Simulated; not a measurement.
According to the unnamed program at the r²SCAN level (PAW), CdCl2 in the trigonal phase (R-3m; Cd on 3a, Cl on 6c) relaxes to a = 3.860 Å, c = 18.230 Å. Cd has 6 nearest neighbours from 2.65 Å (octahedral); Cl has 3 nearest neighbours from 2.65 Å (trigonal pyramidal). Against the elements it lies at -1.31 eV/atom, with no fitted shifts.

It is gapped at this level: 4.22 eV (indirect). The valence maximum lies at F and the conduction minimum at Γ. Electrons at the band edge weigh 0.38, 0.38, 0.47 mₑ (principal values). The hole mass is 0.69, 3.1, 12 mₑ (principal values).

The relaxed-ion elastic constants in GPa are C11 = 53.8, C12 = 19.7, C13 = 5.6, C14 = -0.9, C33 = 11.0, C44 = 3.4. The elastic constants imply a Debye temperature near 162 K.

Measured, for comparison: gap (eV) 5.70 [compiled measured gap; temperature not stated; as given in Manish Kothakonda, Aaron D. Kaplan, Eric B. Isaacs et al., ACS Materials Au (2022), arXiv:2208.02841] against 4.22 (no spin–orbit coupling). The calculation is for a static lattice.

The cell is a constructed one: a structure type filled with these elements; the Crystallography Open Database files this formula in space group No. 166, but the cells were not matched. Whether it is the stable phase at ambient conditions was not checked. Symmetry was held in the r²SCAN relaxation; whether a distortion lowers the energy is not shown. A crystal of weakly bound layers computed without a dispersion correction: the cell and the soft elastic constants depend strongly on that. The references are the lowest solids computed at this level, not always the standard phases (solids in place of the gases). Scalar-relativistic: spin–orbit coupling is off unless named, which matters more the heavier the elements.

Potentials: the later of the program's two PAW sets.
